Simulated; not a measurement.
Results of PBEsol+SOC (plane waves, PAW) for chalcopyrite CdSnP₂.

Settings: plane-wave cutoff 520 eV, 8×8×8 k mesh, Fermi–Dirac smearing 0.01 eV, PAW data made under PBE.

Shape and atoms are relaxed at each volume.

The direct gap at Γ against volume; x = 100 ln(V/25.028 Å³). One gap is withheld.

```csv
V (Å³/atom),x,gap (eV)
24.027,-4.08,?
24.527,-2.02,0.444
25.028,0.00,0.354
25.528,1.98,0.266
26.029,3.92,0.181
```

Problem. Fit a straight line to the rows shown, give the volume deformation potential and predict the withheld gap.

Solution. Means of the 4 rows: x̄ = 0.970, ȳ = 0.3113 eV. Σ(x − x̄)(y − ȳ) = -0.8683 and Σ(x − x̄)² = 19.604, so the slope is -0.0443 eV per unit of x, and dE_g/d ln V = -4.4 eV. At x = -4.08: 0.3113 + (-0.0443) × (-4.08 − (0.970)) = 0.535 eV. The run gives 0.536 eV, 0.001 eV above the line.

Measured, for comparison: band gap 1.17 eV (temperature not stated, no zero-point or thermal correction, direct or pseudo-direct at Γ; as tabulated in Ghosh et al. (2024), arXiv:2401.16805). Computed (rounded) less measured: band gap -0.82 eV.

Note: the relaxation could not lower the start's symmetry, so the cell can be a saddle point above a distorted one; the bulk modulus comes from volumes at which shape and atoms were relaxed.
